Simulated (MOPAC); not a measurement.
A run for MOPAC: PM3 on AlH, a point of a bond scan (R = 4.488 Å).

```
PM3 1SCF PRECISE CHARGE=0 THREADS=1
AlH

Al    -0.00000000 1    -0.00000000 1    -0.11871804 1
H      0.00000000 1     0.00000000 1     4.36882403 1
```

The log:

```
*******************************************************************************
 **                                                                           **
 **                              MOPAC v23.2.5                                **
 **                                                                           **
 *******************************************************************************
 ** MOPAC's Digital Object Identifier: https://doi.org/10.5281/zenodo.6511958 **
 **                                                                           **
 ** Please cite the open-source release paper for use of this MOPAC version:  **
 ** J. E. Moussa and J. J. P. Stewart (2026)                                  **
 ** MOPAC: An open-source semiempirical molecular orbital program             **
 ** J. Open Source Softw., 11(119), 8025, https://doi.org/10.21105/joss.08025 **
 *******************************************************************************

                              PM3 CALCULATION RESULTS

 *******************************************************************************
 *  PM3        - The PM3 Hamiltonian to be used
 *
 *
 *
 *                 CHARGE ON SYSTEM = 0
 *
 *
 *
 *  PRECISE    - TIGHTER CRITERIA TO BE USED
 *  1SCF       - DO 1 SCF AND THEN STOP
 *  THREADS=1  - MULTI-THREADING NOT USED
 *  T=         - A TIME OF 172800.0 SECONDS REQUESTED
 *  DUMP=N     - RESTART FILE WRITTEN EVERY 7200.0 SECONDS REQUESTED
 *******************************************************************************
PM3 1SCF PRECISE CHARGE=0 THREADS=1
 AlH

   ATOM   CHEMICAL          X               Y               Z
  NUMBER   SYMBOL      (ANGSTROMS)     (ANGSTROMS)     (ANGSTROMS)

     1      Al         -0.00000000  *  -0.00000000  *  -0.11871804  *
     2       H          0.00000000  *   0.00000000  *   4.36882403  *



          CARTESIAN COORDINATES

    NO.       ATOM           X           Y           Z

     1        Al         -0.0000     -0.0000     -0.1187
     2         H          0.0000      0.0000      4.3688

  H: (PM3): J. J. P. STEWART, J. COMP. CHEM. 10, 209 (1989).
 Al: (PM3): J. J. P. STEWART, J. COMP. CHEM. 10, 209 (1989).

           Empirical Formula: H Al  =     2 atoms



      MOLECULAR POINT GROUP   :   C*v


      RHF CALCULATION, NO. OF DOUBLY OCCUPIED LEVELS = 2



 ALL CONVERGERS ARE NOW FORCED ON
 SHIFT=10, PULAY ON, CAMP-KING ON
 AND ITERATION COUNTER RESET



 -------------------------------------------------------------------------------
 PM3 1SCF PRECISE CHARGE=0 THREADS=1
 AlH



     1SCF WAS SPECIFIED, SO BFGS WAS NOT USED
     SCF FIELD WAS ACHIEVED


                              PM3 CALCULATION
                                                       MOPAC v23.2.5 Linux




          FINAL HEAT OF FORMATION =        172.97970 KCAL/MOL =     723.74705 KJ/MOL


          COSMO AREA              =         94.21 SQUARE ANGSTROMS
          COSMO VOLUME            =         70.77 CUBIC ANGSTROMS

          IONIZATION POTENTIAL    =          8.426955 EV
          HOMO LUMO ENERGIES (EV) =         -8.427 -4.899
          NO. OF FILLED LEVELS    =          2
          MOLECULAR WEIGHT        =         27.9894         POINT GROUP:  C*v

          MOLECULAR DIMENSIONS (Angstroms)

            Atom       Atom       Distance
            H     2   Al     1     4.48754
            H     2   Al     1     0.00000
           Al     1    H     2     0.00000


          SCF CALCULATIONS        =          1





   ATOM   CHEMICAL          X               Y               Z
  NUMBER   SYMBOL      (ANGSTROMS)     (ANGSTROMS)     (ANGSTROMS)

     1      Al         -0.00000000  *  -0.00000000  *  -0.11871804  *
     2       H          0.00000000  *   0.00000000  *   4.36882403  *

                             CARTESIAN COORDINATES

   1   Al       -0.000000000    -0.000000000    -0.118718040
   2    H        0.000000000     0.000000000     4.368824030


           Empirical Formula: H Al  =     2 atoms



      MOLECULAR POINT GROUP   :   C*v


                  EIGENVALUES
  -9.32768  -8.42695  -4.89852  -3.54667   5.23116


              NET ATOMIC CHARGES AND DIPOLE CONTRIBUTIONS

  ATOM NO.   TYPE          CHARGE      No. of ELECS.   s-Pop       p-Pop
    1         Al          -0.165635        3.1656     0.00056     3.16508
    2          H           0.165635        0.8344     0.83437
 DIPOLE           X         Y         Z       TOTAL
 POINT-CHG.     0.000     0.000     3.570     3.570
 HYBRID        -0.000     0.000    -0.157     0.157
 SUM           -0.000     0.000     3.414     3.414


          ATOMIC ORBITAL ELECTRON POPULATIONS

     Atom    s        px        py        pz
    1 Al   0.00056   2.00000   0.00000   1.16508
    2  H   0.83437

 **********************
 *                    *
 * JOB ENDED NORMALLY *
 *                    *
 **********************




 == MOPAC DONE ==
```

The run finished.

Cost: roughly 0.04 core-seconds.
